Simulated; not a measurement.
Lattice constant a of some cubic elemental metals

Method: rVV10 (plane waves, PAW). References are measured values corrected to a static lattice. The table is a random draw of 8 from 24 solids with such references.

Values in Å.

```tsv
solid	reference	rVV10	error (%)
bcc Ta	3.299	3.338	+1.18
fcc Sr	6.045¶	5.946	-1.64
bcc Ba	4.995¶	4.921	-1.48
bcc Li	3.449¶	3.411	-1.10
fcc Pd	3.876	3.978	+2.63
fcc Rh	3.794	3.866	+1.90
bcc Rb	5.576¶	5.471	-1.88
fcc Au	4.062	4.197	+3.32
```

Over these 8 solids the mean error is +0.37 %, the mean absolute error 1.89 % (median 1.76 %), and the worst case fcc Au at +3.32 %; the value is too high in 4 of 8 cases. Over all 24, from unrounded values, the mean error is +0.45 % and the mean absolute error 1.71 % (median 1.56 %).

All these references are brought to a static lattice.

Spin–orbit coupling is left out, also for the solids with elements from indium on (bcc Ta, bcc Ba, fcc Au); its size isn't shown.

¶ marks references of a special kind: fcc Sr, 6.045 Å (measured, low-temperature or extrapolated to 0 K; zero-point anharmonic expansion removed; as tabulated in Csonka et al. (2009), arXiv:0903.4037); bcc Ba, 4.995 Å (measured, low-temperature or extrapolated to 0 K; zero-point anharmonic expansion removed, our sources range from 4.995 to 5.004; as tabulated in Csonka et al. (2009), arXiv:0903.4037); bcc Li, 3.449 Å (measured, low-temperature or extrapolated to 0 K; zero-point anharmonic expansion removed, our sources range from 3.443 to 3.453; as tabulated in Csonka et al. (2009), arXiv:0903.4037); bcc Rb, 5.576 Å (measured, low-temperature or extrapolated to 0 K; zero-point anharmonic expansion removed; as tabulated in Csonka et al. (2009), arXiv:0903.4037).

Differences are worked out from the printed values.

The program's density-functional and Hartree–Fock values are scalar-relativistic unless marked +SOC, with PAW data made under PBE.

The program's runs of these crystals have no spin polarisation.

Not in this set, of the elemental metals with a reference value in our tables and a result at some level: 19 for a reference at room or unstated temperature; 1 for a run that ended without the magnetic order (rVV10). These can be a level's best or worst cases. Solids without a released value at any level aren't counted. Layered and molecular crystals are counted apart. The metals Ce to Yb are counted apart.

References as tabulated in Mejia-Rodriguez and Trickey (2018), arXiv:1807.09216; Csonka et al. (2009), arXiv:0903.4037.
